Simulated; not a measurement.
# AlBCl (quartet): PBE, r2SCAN, PBE0, B3LYP, r2SCANh over vertical spin and charge gaps and displaced geometries, cc-pVDZ, part 2 of 3

Gaussian basis; cc-pVDZ, all electrons in the functionals.

## 16. PBE0, charge 0, quartet

in.yaml reads:

```yaml
crystal:
  periodic: [false, false, false]
  atoms:
    - {symbol: Al, position_ang: [0.000000, 0.000000, 1.853400]}
    - {symbol: B, position_ang: [0.000000, 0.000000, -0.076600]}
    - {symbol: Cl, position_ang: [0.000000, 0.000000, -1.776800]}
basis:
  gaussian: {orbitals: cc-pVDZ}
magnetization: {spin_polarized: true, initial_magnetization: 3}
hamiltonian: {xc: {name: PBE0}}
output: {forces: true, orbitals: {seedname: orbitals}}
```

Started as:

```
$ dft run in.yaml --threads 1 --pin off --events-out ev --progress --plain --max-ram 2393MiB
```

What it wrote:

```text
Functional definition: PBE0
  name "PBE0"
  cite "Adamo & Barone, J. Chem. Phys. 110, 6158 (1999) doi:10.1063/1.478522"
  cite "Perdew, Burke & Ernzerhof, Phys. Rev. Lett. 77, 3865 (1996) doi:10.1103/PhysRevLett.77.3865"
  parent pbe
  parameter a = 0.25
  parameter kappa = 0.804
  parameter beta = 0.06672455060314922
  exchange = (1 - a)*pbe_x(kappa = kappa, mu = beta*pi^2/3) + a*exact_x
  correlation = pbe_c(beta = beta)
509 factors; integrals over basis functions are off by at most 9.5e-4 eV
mean field evaluation 1: about -19782.2973 eV, gradient 1.8e1 eV
mean field evaluation 2: about -19776.0675 eV, gradient 3.0e1 eV
mean field evaluation 4: about -19785.0847 eV, gradient 3.3e-1 eV
mean field evaluation 8: about -19785.1613 eV, gradient 2.9e-2 eV
mean field evaluation 16: about -19785.1613 eV, gradient 2.3e-5 eV
mean field -19785.16133619 eV, -727.0912682411 hartree, gradient 2.3e-5 eV, S^2 3.754269; 0 other end points of the search recorded, 0 dependent functions left out
the calculation of the forces begins
reference -19785.16135987 eV, -727.0912691110 hartree; 19, 16 occupied and 31, 34 virtual orbitals, 509 factors
Total energy: -19785.16135987 eV, -727.0912691110 hartree
Atom 0 at     0.000000     0.000000     1.853400 Å, force     0.000000    -0.000000     0.211499 eV/Å
Atom 1 at     0.000000     0.000000    -0.076600 Å, force    -0.000000     0.000000     0.301223 eV/Å
Atom 2 at     0.000000     0.000000    -1.776800 Å, force     0.000000    -0.000000    -0.512722 eV/Å
Dipole moment:    -0.000000    -0.000000     0.319621 e Å
```

It took 6.5 s on 1 thread of AMD EPYC, shared host.

From the report: ⟨S²⟩ of the determinant 3.754 (pure quartet: 3.75).

## 17. PBE0, charge 0, doublet

Changes to in.yaml since step 16:

```diff
@@ -8,3 +8,3 @@
   gaussian: {orbitals: cc-pVDZ}
-magnetization: {spin_polarized: true, initial_magnetization: 3}
+magnetization: {spin_polarized: true, initial_magnetization: 1}
 hamiltonian: {xc: {name: PBE0}}
```

Same command.

What it wrote:

```text
Functional definition: PBE0
  name "PBE0"
  cite "Adamo & Barone, J. Chem. Phys. 110, 6158 (1999) doi:10.1063/1.478522"
  cite "Perdew, Burke & Ernzerhof, Phys. Rev. Lett. 77, 3865 (1996) doi:10.1103/PhysRevLett.77.3865"
  parent pbe
  parameter a = 0.25
  parameter kappa = 0.804
  parameter beta = 0.06672455060314922
  exchange = (1 - a)*pbe_x(kappa = kappa, mu = beta*pi^2/3) + a*exact_x
  correlation = pbe_c(beta = beta)
509 factors; integrals over basis functions are off by at most 9.5e-4 eV
mean field evaluation 1: about -19784.5740 eV, gradient 9.0e0 eV
mean field evaluation 2: about -19784.4753 eV, gradient 1.0e1 eV
mean field evaluation 4: about -19785.2023 eV, gradient 3.8e-1 eV
mean field evaluation 8: about -19785.2626 eV, gradient 1.2e-2 eV
mean field evaluation 16: about -19785.2626 eV, gradient 3.1e-5 eV
mean field evaluation 32: about -19785.2619 eV, gradient 3.0e-1 eV
mean field -19785.31197825 eV, -727.0968042345 hartree, gradient 3.2e-5 eV, S^2 1.141443; 10 other end points of the search recorded, 0 dependent functions left out
the calculation of the forces begins
reference -19785.31200070 eV, -727.0968050596 hartree; 18, 17 occupied and 32, 33 virtual orbitals, 509 factors
WARN: the results are in doubt because the forces break the atoms' symmetry
Total energy: -19785.31200070 eV, -727.0968050596 hartree
Atom 0 at     0.000000     0.000000     1.853400 Å, force     0.026826    -0.000000     2.861786 eV/Å
Atom 1 at     0.000000     0.000000    -0.076600 Å, force    -0.057279     0.000000    -2.450789 eV/Å
Atom 2 at     0.000000     0.000000    -1.776800 Å, force     0.030453    -0.000000    -0.410997 eV/Å
Dipole moment:    -0.000285    -0.000000    -0.298442 e Å
In doubt: the forces break the atoms' symmetry
```

Wall time 20 s (1 thread of AMD EPYC, shared host).

From the report: ⟨S²⟩ of the determinant 1.141 (pure doublet: 0.75). Mind the lines of doubt at the end of the log.

From charge 0, quartet: -0.151 eV.

## 18. PBE0, charge 0, sextet

Changes to in.yaml since step 17:

```diff
@@ -8,4 +8,4 @@
   gaussian: {orbitals: cc-pVDZ}
-magnetization: {spin_polarized: true, initial_magnetization: 1}
+magnetization: {spin_polarized: true, initial_magnetization: 5}
 hamiltonian: {xc: {name: PBE0}}
-output: {forces: true, orbitals: {seedname: orbitals}}
+output: {orbitals: {seedname: orbitals}}
```

Launched as before.

What it wrote, shortened:

```text
Functional definition: PBE0
  name "PBE0"
  cite "Adamo & Barone, J. Chem. Phys. 110, 6158 (1999) doi:10.1063/1.478522"
  cite "Perdew, Burke & Ernzerhof, Phys. Rev. Lett. 77, 3865 (1996) doi:10.1103/PhysRevLett.77.3865"
  parent pbe
[...]
509 factors; integrals over basis functions are off by at most 9.5e-4 eV
[...]
mean field -19778.08767433 eV, -726.8313159622 hartree, gradient 5.2e-6 eV, S^2 8.753530; 5 other end points of the search recorded, 0 dependent functions left out
reference -19778.08769769 eV, -726.8313168207 hartree; 20, 15 occupied and 30, 35 virtual orbitals, 509 factors
Total energy: -19778.08769769 eV, -726.8313168207 hartree
```

Wall time 13 s (1 thread of AMD EPYC, shared host).

From the report: ⟨S²⟩ of the determinant 8.754 (pure sextet: 8.75).

From charge 0, quartet: +7.074 eV.

## 19. PBE0, charge 1, triplet

Changes to in.yaml since step 18:

```diff
@@ -8,3 +8,4 @@
   gaussian: {orbitals: cc-pVDZ}
-magnetization: {spin_polarized: true, initial_magnetization: 5}
+total_charge: 1
+magnetization: {spin_polarized: true, initial_magnetization: 2}
 hamiltonian: {xc: {name: PBE0}}
```

The command is unchanged.

What it wrote, shortened:

```text
Functional definition: PBE0
  name "PBE0"
  cite "Adamo & Barone, J. Chem. Phys. 110, 6158 (1999) doi:10.1063/1.478522"
  cite "Perdew, Burke & Ernzerhof, Phys. Rev. Lett. 77, 3865 (1996) doi:10.1103/PhysRevLett.77.3865"
  parent pbe
[...]
509 factors; integrals over basis functions are off by at most 9.5e-4 eV
[...]
mean field -19777.73248027 eV, -726.8182628215 hartree, gradient 7.2e-5 eV, S^2 2.004828; 2 other end points of the search recorded, 0 dependent functions left out
reference -19777.73250611 eV, -726.8182637710 hartree; 18, 16 occupied and 32, 34 virtual orbitals, 509 factors
Total energy: -19777.73250611 eV, -726.8182637710 hartree
```

It took 10 s on 1 thread of AMD EPYC, shared host.

From the report: ⟨S²⟩ of the determinant 2.005 (pure triplet: 2.00).

From charge 0, quartet: +7.429 eV.

## 20. PBE0, charge 1, quintet

Changes to in.yaml since step 19:

```diff
@@ -9,3 +9,3 @@
 total_charge: 1
-magnetization: {spin_polarized: true, initial_magnetization: 2}
+magnetization: {spin_polarized: true, initial_magnetization: 4}
 hamiltonian: {xc: {name: PBE0}}
```

Same command.

What it wrote, shortened:

```text
Functional definition: PBE0
  name "PBE0"
  cite "Adamo & Barone, J. Chem. Phys. 110, 6158 (1999) doi:10.1063/1.478522"
  cite "Perdew, Burke & Ernzerhof, Phys. Rev. Lett. 77, 3865 (1996) doi:10.1103/PhysRevLett.77.3865"
  parent pbe
[...]
509 factors; integrals over basis functions are off by at most 9.5e-4 eV
[...]
mean field -19773.03473928 eV, -726.6456240242 hartree, gradient 1.6e-5 eV, S^2 6.004667; 7 other end points of the search recorded, 0 dependent functions left out
reference -19773.03476594 eV, -726.6456250041 hartree; 19, 15 occupied and 31, 35 virtual orbitals, 509 factors
Total energy: -19773.03476594 eV, -726.6456250041 hartree
```

It took 20 s on 1 thread of AMD EPYC, shared host.

From the report: ⟨S²⟩ of the determinant 6.005 (pure quintet: 6.00).

From charge 0, quartet: +12.127 eV.

## 21. PBE0, displaced geometry v1

in.yaml reads:

```yaml
crystal:
  periodic: [false, false, false]
  atoms:
    - {symbol: Al, position_ang: [-0.015433, -0.009008, 1.875040]}
    - {symbol: B, position_ang: [-0.016266, -0.025151, -0.066113]}
    - {symbol: Cl, position_ang: [0.031698, 0.034159, -1.808927]}
basis:
  gaussian: {orbitals: cc-pVDZ}
magnetization: {spin_polarized: true, initial_magnetization: 3}
hamiltonian: {xc: {name: PBE0}}
output: {orbitals: {seedname: orbitals}}
```

Launched as before.

What it wrote, shortened:

```text
Functional definition: PBE0
  name "PBE0"
  cite "Adamo & Barone, J. Chem. Phys. 110, 6158 (1999) doi:10.1063/1.478522"
  cite "Perdew, Burke & Ernzerhof, Phys. Rev. Lett. 77, 3865 (1996) doi:10.1103/PhysRevLett.77.3865"
  parent pbe
[...]
509 factors; integrals over basis functions are off by at most 9.4e-4 eV
[...]
mean field -19785.15754077 eV, -727.0911287617 hartree, gradient 5.7e-5 eV, S^2 3.754644; 0 other end points of the search recorded, 0 dependent functions left out
reference -19785.15756465 eV, -727.0911296395 hartree; 19, 16 occupied and 31, 34 virtual orbitals, 509 factors
Total energy: -19785.15756465 eV, -727.0911296395 hartree
```

Run time: 5.5 s. Hardware: 1 thread of AMD EPYC, shared host.

From the report: ⟨S²⟩ of the determinant 3.755 (pure quartet: 3.75).

From charge 0, quartet: +0.004 eV.

## 22. PBE0, displaced geometry v2

in.yaml reads:

```yaml
crystal:
  periodic: [false, false, false]
  atoms:
    - {symbol: Al, position_ang: [0.084376, 0.005225, 1.848398]}
    - {symbol: B, position_ang: [-0.080498, 0.013599, -0.070009]}
    - {symbol: Cl, position_ang: [-0.003878, -0.018825, -1.778389]}
basis:
  gaussian: {orbitals: cc-pVDZ}
magnetization: {spin_polarized: true, initial_magnetization: 3}
hamiltonian: {xc: {name: PBE0}}
output: {forces: true, orbitals: {seedname: orbitals}}
```

Same command.

What it wrote:

```text
Functional definition: PBE0
  name "PBE0"
  cite "Adamo & Barone, J. Chem. Phys. 110, 6158 (1999) doi:10.1063/1.478522"
  cite "Perdew, Burke & Ernzerhof, Phys. Rev. Lett. 77, 3865 (1996) doi:10.1103/PhysRevLett.77.3865"
  parent pbe
  parameter a = 0.25
  parameter kappa = 0.804
  parameter beta = 0.06672455060314922
  exchange = (1 - a)*pbe_x(kappa = kappa, mu = beta*pi^2/3) + a*exact_x
  correlation = pbe_c(beta = beta)
509 factors; integrals over basis functions are off by at most 9.4e-4 eV
mean field evaluation 1: about -19782.3262 eV, gradient 1.7e1 eV
mean field evaluation 2: about -19776.1873 eV, gradient 3.0e1 eV
mean field evaluation 4: about -19785.0759 eV, gradient 3.3e-1 eV
mean field evaluation 8: about -19785.1513 eV, gradient 2.4e-2 eV
mean field evaluation 16: about -19785.1514 eV, gradient 4.8e-5 eV
mean field -19785.15135376 eV, -727.0909013933 hartree, gradient 4.8e-5 eV, S^2 3.754407; 0 other end points of the search recorded, 0 dependent functions left out
the calculation of the forces begins
reference -19785.15137757 eV, -727.0909022685 hartree; 19, 16 occupied and 31, 34 virtual orbitals, 509 factors
Total energy: -19785.15137757 eV, -727.0909022685 hartree
Atom 0 at     0.084376     0.005225     1.848398 Å, force    -0.070964     0.016106     0.313478 eV/Å
Atom 1 at    -0.080498     0.013599    -0.070009 Å, force     0.169590    -0.030941    -0.061192 eV/Å
Atom 2 at    -0.003878    -0.018825    -1.778389 Å, force    -0.098626     0.014834    -0.252287 eV/Å
Dipole moment:     0.042487    -0.003890     0.336499 e Å
```

It took 5.5 s on 1 thread of AMD EPYC, shared host.

From the report: ⟨S²⟩ of the determinant 3.754 (pure quartet: 3.75).

From charge 0, quartet: +0.010 eV.

Orbitals, density, ELF and potential are computed afterwards from the orbital file.

Frontier orbitals at PBE0/cc-pVDZ (alpha spin), with the share of their density that lies nearest to each atom:

```
orbital  energy (eV)                      lies on
   HOMO        -5.43  B2 45 %; Al1 44 %; Cl3 11 %
   LUMO        -1.06   Al1 59 %; B2 34 %; Cl3 7 %
```

ELF in a plane through or near 3 of the atoms.

Values, 10 rows by 14 columns:
```
0.00 0.00 0.02 0.07 0.09 0.08 0.05 0.01 0.00 0.00 0.00 0.00 0.00 0.00
0.00 0.05 0.22 0.41 0.40 0.34 0.27 0.05 0.01 0.10 0.17 0.04 0.00 0.00
0.01 0.31 0.69 0.73 0.65 0.62 0.61 0.20 0.13 0.59 0.67 0.32 0.04 0.00
0.05 0.63 0.87 0.66 0.31 0.70 0.81 0.40 0.40 0.82 0.87 0.57 0.12 0.00
0.13 0.85 0.93 0.11 0.63 0.28 0.84 0.23 0.78 0.33 0.31 0.73 0.21 0.00
0.16 0.87 0.93 0.23 0.72 0.18 0.58 0.65 0.80 0.51 0.17 0.76 0.24 0.00
0.09 0.77 0.92 0.29 0.06 0.65 0.87 0.38 0.64 0.81 0.89 0.70 0.19 0.00
0.03 0.43 0.77 0.75 0.61 0.65 0.75 0.42 0.22 0.56 0.72 0.41 0.07 0.00
0.01 0.14 0.46 0.57 0.50 0.47 0.53 0.25 0.06 0.19 0.33 0.13 0.01 0.00
0.00 0.01 0.08 0.18 0.19 0.18 0.19 0.08 0.01 0.01 0.01 0.00 0.00 0.00
```
The map spans 8.9 Å across and 5.4 Å up, centred on the molecule. Atoms in the plane (x, y in Å): Al1 (-1.8, 0.0), B2 (0.1, -0.1), Cl3 (1.8, 0.0).

On the surface of density 0.002 e/bohr³ the electrostatic potential runs from -0.26 V near Cl3 to 1.28 V near Al1.

The spin density lies nearest to Al1 56 %; B2 40 %.

## 23. B3LYP, charge 0, quartet

in.yaml reads:

```yaml
crystal:
  periodic: [false, false, false]
  atoms:
    - {symbol: Al, position_ang: [0.000000, 0.000000, 1.853400]}
    - {symbol: B, position_ang: [0.000000, 0.000000, -0.076600]}
    - {symbol: Cl, position_ang: [0.000000, 0.000000, -1.776800]}
basis:
  gaussian: {orbitals: cc-pVDZ}
magnetization: {spin_polarized: true, initial_magnetization: 3}
hamiltonian: {xc: {name: B3LYP}}
```

Launched as before.

What it wrote, shortened:

```text
Functional definition: B3LYP
  name "B3LYP"
  cite "Stephens, Devlin, Chabalowski & Frisch, J. Phys. Chem. 98, 11623 (1994) doi:10.1021/j100096a001"
  cite "Becke, Phys. Rev. A 38, 3098 (1988) doi:10.1103/PhysRevA.38.3098"
  cite "Lee, Yang & Parr, Phys. Rev. B 37, 785 (1988) doi:10.1103/PhysRevB.37.785"
  cite "Vosko, Wilk & Nusair, Can. J. Phys. 58, 1200 (1980) doi:10.1139/p80-159"
[...]
509 factors; integrals over basis functions are off by at most 9.5e-4 eV
[...]
mean field -19794.06694930 eV, -727.4185434864 hartree, gradient 2.4e-5 eV, S^2 3.753449; 0 other end points of the search recorded, 0 dependent functions left out
reference -19794.06713974 eV, -727.4185504850 hartree; 19, 16 occupied and 31, 34 virtual orbitals, 509 factors
Total energy: -19794.06713974 eV, -727.4185504850 hartree
```

It took 4.7 s on 1 thread of AMD EPYC, shared host.

From the report: ⟨S²⟩ of the determinant 3.753 (pure quartet: 3.75).

## 24. B3LYP, charge 0, doublet

Changes to in.yaml since step 23:

```diff
@@ -8,3 +8,3 @@
   gaussian: {orbitals: cc-pVDZ}
-magnetization: {spin_polarized: true, initial_magnetization: 3}
+magnetization: {spin_polarized: true, initial_magnetization: 1}
 hamiltonian: {xc: {name: B3LYP}}
```

The command is unchanged.

What it wrote, shortened:

```text
Functional definition: B3LYP
  name "B3LYP"
  cite "Stephens, Devlin, Chabalowski & Frisch, J. Phys. Chem. 98, 11623 (1994) doi:10.1021/j100096a001"
  cite "Becke, Phys. Rev. A 38, 3098 (1988) doi:10.1103/PhysRevA.38.3098"
  cite "Lee, Yang & Parr, Phys. Rev. B 37, 785 (1988) doi:10.1103/PhysRevB.37.785"
  cite "Vosko, Wilk & Nusair, Can. J. Phys. 58, 1200 (1980) doi:10.1139/p80-159"
[...]
509 factors; integrals over basis functions are off by at most 9.5e-4 eV
[...]
mean field -19794.45546826 eV, -727.4328212946 hartree, gradient 1.7e-5 eV, S^2 0.939558; 7 other end points of the search recorded, 0 dependent functions left out
reference -19794.45566462 eV, -727.4328285107 hartree; 18, 17 occupied and 32, 33 virtual orbitals, 509 factors
Total energy: -19794.45566462 eV, -727.4328285107 hartree
```

Run time: 16 s. Hardware: 1 thread of AMD EPYC, shared host.

From the report: ⟨S²⟩ of the determinant 0.940 (pure doublet: 0.75).

From charge 0, quartet: -0.389 eV.

## 25. B3LYP, charge 0, sextet

Changes to in.yaml since step 24:

```diff
@@ -8,3 +8,3 @@
   gaussian: {orbitals: cc-pVDZ}
-magnetization: {spin_polarized: true, initial_magnetization: 1}
+magnetization: {spin_polarized: true, initial_magnetization: 5}
 hamiltonian: {xc: {name: B3LYP}}
```

Same command.

What it wrote, shortened:

```text
Functional definition: B3LYP
  name "B3LYP"
  cite "Stephens, Devlin, Chabalowski & Frisch, J. Phys. Chem. 98, 11623 (1994) doi:10.1021/j100096a001"
  cite "Becke, Phys. Rev. A 38, 3098 (1988) doi:10.1103/PhysRevA.38.3098"
  cite "Lee, Yang & Parr, Phys. Rev. B 37, 785 (1988) doi:10.1103/PhysRevB.37.785"
  cite "Vosko, Wilk & Nusair, Can. J. Phys. 58, 1200 (1980) doi:10.1139/p80-159"
[...]
509 factors; integrals over basis functions are off by at most 9.5e-4 eV
[...]
mean field -19786.68022548 eV, -727.1470863928 hartree, gradient 5.8e-6 eV, S^2 8.752897; 11 other end points of the search recorded, 0 dependent functions left out
reference -19786.68042434 eV, -727.1470937009 hartree; 20, 15 occupied and 30, 35 virtual orbitals, 509 factors
Total energy: -19786.68042434 eV, -727.1470937009 hartree
```

Wall time 26 s (1 thread of AMD EPYC, shared host).

From the report: ⟨S²⟩ of the determinant 8.753 (pure sextet: 8.75).

From charge 0, quartet: +7.387 eV.

## 26. B3LYP, charge 1, triplet

Changes to in.yaml since step 25:

```diff
@@ -8,3 +8,4 @@
   gaussian: {orbitals: cc-pVDZ}
-magnetization: {spin_polarized: true, initial_magnetization: 5}
+total_charge: 1
+magnetization: {spin_polarized: true, initial_magnetization: 2}
 hamiltonian: {xc: {name: B3LYP}}
```

Launched as before.

What it wrote, shortened:

```text
Functional definition: B3LYP
  name "B3LYP"
  cite "Stephens, Devlin, Chabalowski & Frisch, J. Phys. Chem. 98, 11623 (1994) doi:10.1021/j100096a001"
  cite "Becke, Phys. Rev. A 38, 3098 (1988) doi:10.1103/PhysRevA.38.3098"
  cite "Lee, Yang & Parr, Phys. Rev. B 37, 785 (1988) doi:10.1103/PhysRevB.37.785"
  cite "Vosko, Wilk & Nusair, Can. J. Phys. 58, 1200 (1980) doi:10.1139/p80-159"
[...]
509 factors; integrals over basis functions are off by at most 9.5e-4 eV
[...]
mean field -19786.80606365 eV, -727.1517108604 hartree, gradient 3.8e-5 eV, S^2 2.003922; 3 other end points of the search recorded, 0 dependent functions left out
reference -19786.80626643 eV, -727.1517183124 hartree; 18, 16 occupied and 32, 34 virtual orbitals, 509 factors
Total energy: -19786.80626643 eV, -727.1517183124 hartree
```

It took 14 s on 1 thread of AMD EPYC, shared host.

From the report: ⟨S²⟩ of the determinant 2.004 (pure triplet: 2.00).

From charge 0, quartet: +7.261 eV.

## 27. B3LYP, charge 1, quintet

Changes to in.yaml since step 26:

```diff
@@ -9,3 +9,3 @@
 total_charge: 1
-magnetization: {spin_polarized: true, initial_magnetization: 2}
+magnetization: {spin_polarized: true, initial_magnetization: 4}
 hamiltonian: {xc: {name: B3LYP}}
```

Launched as before.

What it wrote, shortened:

```text
Functional definition: B3LYP
  name "B3LYP"
  cite "Stephens, Devlin, Chabalowski & Frisch, J. Phys. Chem. 98, 11623 (1994) doi:10.1021/j100096a001"
  cite "Becke, Phys. Rev. A 38, 3098 (1988) doi:10.1103/PhysRevA.38.3098"
  cite "Lee, Yang & Parr, Phys. Rev. B 37, 785 (1988) doi:10.1103/PhysRevB.37.785"
  cite "Vosko, Wilk & Nusair, Can. J. Phys. 58, 1200 (1980) doi:10.1139/p80-159"
[...]
509 factors; integrals over basis functions are off by at most 9.5e-4 eV
[...]
mean field -19781.96979209 eV, -726.9739811584 hartree, gradient 3.8e-5 eV, S^2 6.004388; 9 other end points of the search recorded, 0 dependent functions left out
reference -19781.96999569 eV, -726.9739886406 hartree; 19, 15 occupied and 31, 35 virtual orbitals, 509 factors
Total energy: -19781.96999569 eV, -726.9739886406 hartree
```

It took 17 s on 1 thread of AMD EPYC, shared host.

From the report: ⟨S²⟩ of the determinant 6.004 (pure quintet: 6.00).

From charge 0, quartet: +12.097 eV.

## 28. B3LYP, displaced geometry v1

in.yaml reads:

```yaml
crystal:
  periodic: [false, false, false]
  atoms:
    - {symbol: Al, position_ang: [-0.015433, -0.009008, 1.875040]}
    - {symbol: B, position_ang: [-0.016266, -0.025151, -0.066113]}
    - {symbol: Cl, position_ang: [0.031698, 0.034159, -1.808927]}
basis:
  gaussian: {orbitals: cc-pVDZ}
magnetization: {spin_polarized: true, initial_magnetization: 3}
hamiltonian: {xc: {name: B3LYP}}
```

Same command.

What it wrote, shortened:

```text
Functional definition: B3LYP
  name "B3LYP"
  cite "Stephens, Devlin, Chabalowski & Frisch, J. Phys. Chem. 98, 11623 (1994) doi:10.1021/j100096a001"
  cite "Becke, Phys. Rev. A 38, 3098 (1988) doi:10.1103/PhysRevA.38.3098"
  cite "Lee, Yang & Parr, Phys. Rev. B 37, 785 (1988) doi:10.1103/PhysRevB.37.785"
  cite "Vosko, Wilk & Nusair, Can. J. Phys. 58, 1200 (1980) doi:10.1139/p80-159"
[...]
509 factors; integrals over basis functions are off by at most 9.4e-4 eV
[...]
mean field -19794.07378120 eV, -727.4187945540 hartree, gradient 8.3e-5 eV, S^2 3.753721; 0 other end points of the search recorded, 0 dependent functions left out
reference -19794.07397295 eV, -727.4188016005 hartree; 19, 16 occupied and 31, 34 virtual orbitals, 509 factors
Total energy: -19794.07397295 eV, -727.4188016005 hartree
```

It took 5.5 s on 1 thread of AMD EPYC, shared host.

From the report: ⟨S²⟩ of the determinant 3.754 (pure quartet: 3.75).

From charge 0, quartet: -0.007 eV.

## 29. B3LYP, displaced geometry v2

in.yaml reads:

```yaml
crystal:
  periodic: [false, false, false]
  atoms:
    - {symbol: Al, position_ang: [0.084376, 0.005225, 1.848398]}
    - {symbol: B, position_ang: [-0.080498, 0.013599, -0.070009]}
    - {symbol: Cl, position_ang: [-0.003878, -0.018825, -1.778389]}
basis:
  gaussian: {orbitals: cc-pVDZ}
magnetization: {spin_polarized: true, initial_magnetization: 3}
hamiltonian: {xc: {name: B3LYP}}
```

The command is unchanged.

What it wrote, shortened:

```text
Functional definition: B3LYP
  name "B3LYP"
  cite "Stephens, Devlin, Chabalowski & Frisch, J. Phys. Chem. 98, 11623 (1994) doi:10.1021/j100096a001"
  cite "Becke, Phys. Rev. A 38, 3098 (1988) doi:10.1103/PhysRevA.38.3098"
  cite "Lee, Yang & Parr, Phys. Rev. B 37, 785 (1988) doi:10.1103/PhysRevB.37.785"
  cite "Vosko, Wilk & Nusair, Can. J. Phys. 58, 1200 (1980) doi:10.1139/p80-159"
[...]
509 factors; integrals over basis functions are off by at most 9.4e-4 eV
[...]
mean field -19794.05925620 eV, -727.4182607702 hartree, gradient 8.6e-6 eV, S^2 3.753541; 0 other end points of the search recorded, 0 dependent functions left out
reference -19794.05944778 eV, -727.4182678104 hartree; 19, 16 occupied and 31, 34 virtual orbitals, 509 factors
Total energy: -19794.05944778 eV, -727.4182678104 hartree
```

Run time: 5.5 s. Hardware: 1 thread of AMD EPYC, shared host.

From the report: ⟨S²⟩ of the determinant 3.754 (pure quartet: 3.75).

From charge 0, quartet: +0.008 eV.

(Continued in part 3 of 3.)
